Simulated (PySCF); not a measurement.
All values below come from PySCF with PBE-D3(BJ)/def2-TZVP // B3LYP-D3(BJ)/def2-TZVP.

```python
import json, numpy as np
from pyscf import gto, dft
from fastk import lowrank_exchange
atoms = """
C      0.000004     0.000001     0.000101
H      1.031997    -0.315043    -0.001364
H     -0.788831    -0.736197    -0.004415
H     -0.243170     1.051239     0.005678
"""
def scf(charge, spin, dm0=None):
    mol = gto.M(atom=atoms, basis='def2-tzvp', ecp={}, charge=charge, spin=spin, verbose=4, max_memory=5040)
    mf = dft.KS(mol, xc='pbe').density_fit(auxbasis="def2-universal-jkfit")
    mf.disp = 'd3bj'
    mf.grids.level = 3
    mf.conv_tol = 1e-8
    mf.max_cycle = 60
    mf.kernel(dm0)
    if not mf.converged:
        mf = mf.newton().run(mf.mo_coeff, mf.mo_occ).undo_soscf()
    return mf
mf = scf(0, 1)
lowrank_exchange(mf)  # same exchange matrices as the stock routine, built faster for response steps
mo, _, stable, _ = mf.stability(return_status=True)
if not stable:
    mf.kernel(mf.make_rdm1(mo, mf.mo_occ))
e, occ = np.ravel(mf.mo_energy), np.ravel(mf.mo_occ)
ev = 27.211386245988
occupied, empty = np.sort(e[occ > 0]) * ev, np.sort(e[occ == 0]) * ev
print("highest occupied levels (eV):", np.round(occupied[-6:], 3))
print("lowest empty levels (eV):", np.round(empty[:6], 3))
res = dict(converged=bool(mf.converged), energy=mf.e_tot, dispersion=float(mf.get_dispersion()) if mf.do_disp() else 0.0, nlc=bool(mf.do_nlc()), nao=mf.mol.nao, cycles=mf.cycles,
           occupied=occupied[-8:].tolist(), empty=empty[:8].tolist(), dipole=mf.dip_moment().tolist(), s2=float(mf.spin_square()[0]),
           mulliken=mf.mulliken_pop(verbose=3)[1].tolist(), meta_lowdin=mf.mulliken_meta(verbose=3)[1].tolist())
res["spin_pop"] = mf.mulliken_spin_pop(verbose=3)[1].tolist()
json.dump(res, open("result.json", "w"))
```

Output (fastk is a local helper that only speeds up exchange builds; the second block of atomic charges is the meta-Löwdin one):

```
nuclear repulsion = 9.67714367208993
number of shells = 23
number of NR pGTOs = 70
number of NR cGTOs = 49
basis = def2-tzvp
ecp = {}

******** <class 'pyscf.df.df_jk.DFUKS'> ********
method = DFUKS
initial guess = minao
damping factor = 0
level_shift factor = 0
DIIS = <class 'pyscf.scf.diis.CDIIS'>
diis_start_cycle = 1
diis_space = 8
diis_damp = 0
SCF conv_tol = 1e-08
SCF conv_tol_grad = None
SCF max_cycles = 60
direct_scf = False
number electrons alpha = 5  beta = 4
XC library pyscf.dft.libxc version 7.1.2
    S. Lehtola, C. Steigemann, M. J. T. Oliveira, and M. A. L. Marques,  SoftwareX 7, 1–5 (2018)
XC functionals = pbe
    J. P. Perdew, K. Burke, and M. Ernzerhof,  Phys. Rev. Lett. 77, 3865 (1996)
    J. P. Perdew, K. Burke, and M. Ernzerhof,  Phys. Rev. Lett. 78, 1396 (1997)
    J. P. Perdew, K. Burke, and M. Ernzerhof,  Phys. Rev. Lett. 77, 3865 (1996)
    J. P. Perdew, K. Burke, and M. Ernzerhof,  Phys. Rev. Lett. 78, 1396 (1997)
radial grids:
    Treutler-Ahlrichs [JCP 102, 346 (1995); DOI:10.1063/1.469408] (M4) radial grids

becke partition: Becke, JCP 88, 2547 (1988); DOI:10.1063/1.454033
grids dens level: 3
symmetrized grids: False
small_rho_cutoff = 0
tot grids = 43544
Calc dispersion correction with DFTD3.
Parameters: xc=pbe, version=d3bj, atm=False
init E= -39.6188874832229
  alpha nocc = 5  HOMO = -0.216877119196855  LUMO = 0.023040811465993
  beta  nocc = 4  HOMO = -0.438939461965259  LUMO = -0.216877119196848

WARN: HOMO -0.216877119196855 >= LUMO -0.216877119196848

cycle= 1 E= -39.7703741223638  delta_E= -0.151  |g|= 0.18  |ddm|= 0.835
  alpha nocc = 5  HOMO = -0.137482070691451  LUMO = 0.0717513449117639
  beta  nocc = 4  HOMO = -0.315121967707036  LUMO = -0.0578493231834507
  HOMO = -0.137482070691  LUMO = -0.0578493231835  gap/eV = 2.16692
cycle= 2 E= -39.7592793277935  delta_E= 0.0111  |g|= 0.23  |ddm|= 0.27
  alpha nocc = 5  HOMO = -0.198558007474166  LUMO = 0.0529577633137066
  beta  nocc = 4  HOMO = -0.366438483304825  LUMO = -0.110621360339369
  HOMO = -0.198558007474  LUMO = -0.110621360339  gap/eV = 2.39288
cycle= 3 E= -39.7887965365345  delta_E= -0.0295  |g|= 0.0109  |ddm|= 0.165
  alpha nocc = 5  HOMO = -0.198145213447781  LUMO = 0.0524485176098644
  beta  nocc = 4  HOMO = -0.366989982096097  LUMO = -0.10585457525081
  HOMO = -0.198145213448  LUMO = -0.105854575251  gap/eV = 2.51136
cycle= 4 E= -39.7888662059379  delta_E= -6.97e-05  |g|= 0.00169  |ddm|= 0.00828
  alpha nocc = 5  HOMO = -0.197762763121741  LUMO = 0.0528359063625814
  beta  nocc = 4  HOMO = -0.366024008929786  LUMO = -0.104631278082461
  HOMO = -0.197762763122  LUMO = -0.104631278082  gap/eV = 2.53424
cycle= 5 E= -39.7888689997569  delta_E= -2.79e-06  |g|= 0.000292  |ddm|= 0.00199
  alpha nocc = 5  HOMO = -0.197848551744521  LUMO = 0.0527730795202004
  beta  nocc = 4  HOMO = -0.366135131240439  LUMO = -0.10465538679507
  HOMO = -0.197848551745  LUMO = -0.104655386795  gap/eV = 2.53592
cycle= 6 E= -39.788869109782  delta_E= -1.1e-07  |g|= 4.1e-05  |ddm|= 0.000461
  alpha nocc = 5  HOMO = -0.197841421660534  LUMO = 0.0527763710650788
  beta  nocc = 4  HOMO = -0.366117186495766  LUMO = -0.104644374076315
  HOMO = -0.197841421661  LUMO = -0.104644374076  gap/eV = 2.53602
cycle= 7 E= -39.7888691117903  delta_E= -2.01e-09  |g|= 1.67e-06  |ddm|= 6.78e-05
  alpha nocc = 5  HOMO = -0.197841424428816  LUMO = 0.0527757687153887
  beta  nocc = 4  HOMO = -0.366117374202185  LUMO = -0.104644236282894
  HOMO = -0.197841424429  LUMO = -0.104644236283  gap/eV = 2.53602
Extra cycle  E= -39.7888691117926  delta_E= -2.36e-12  |g|= 6.81e-07  |ddm|= 3.12e-06
converged SCF energy = -39.7888691117926  <S^2> = 0.75370178  2S+1 = 2.0036984
uhf_internal: lowest eigs of H = [0.73445862 0.74348425 0.74367221]
<class 'pyscf.df.df_jk.DFUKS'> wavefunction is stable in the internal stability analysis
highest occupied levels (eV): [-15.94  -10.232 -10.232  -9.963  -9.963  -5.384]
lowest empty levels (eV): [-2.848  1.132  1.436  2.816  2.816  2.933]
Calc dispersion correction with DFTD3.
Parameters: xc=pbe, version=d3bj, atm=False
Dipole moment(X, Y, Z, Debye): -0.00000,  0.00000, -0.00029
 ** Mulliken atomic charges   ( Nelec_alpha | Nelec_beta ) **
charge of  0C =     -0.40718  (     3.75928      2.64790 )
charge of  1H =      0.13572  (     0.41357      0.45070 )
charge of  2H =      0.13572  (     0.41357      0.45070 )
charge of  3H =      0.13573  (     0.41357      0.45070 )
 ** Mulliken pop alpha/beta on meta-lowdin orthogonal AOs **
 ** Mulliken atomic charges   ( Nelec_alpha | Nelec_beta ) **
charge of  0C =     -0.40145  (     3.74074      2.66071 )
charge of  1H =      0.13382  (     0.41975      0.44643 )
charge of  2H =      0.13382  (     0.41975      0.44643 )
charge of  3H =      0.13382  (     0.41975      0.44643 )
 ** Mulliken Spin Density (per atom)  **
spin density of  0 C =      1.11138
spin density of  1 H =     -0.03713
spin density of  2 H =     -0.03713
spin density of  3 H =     -0.03713
```

Cost: roughly 28 core-seconds.
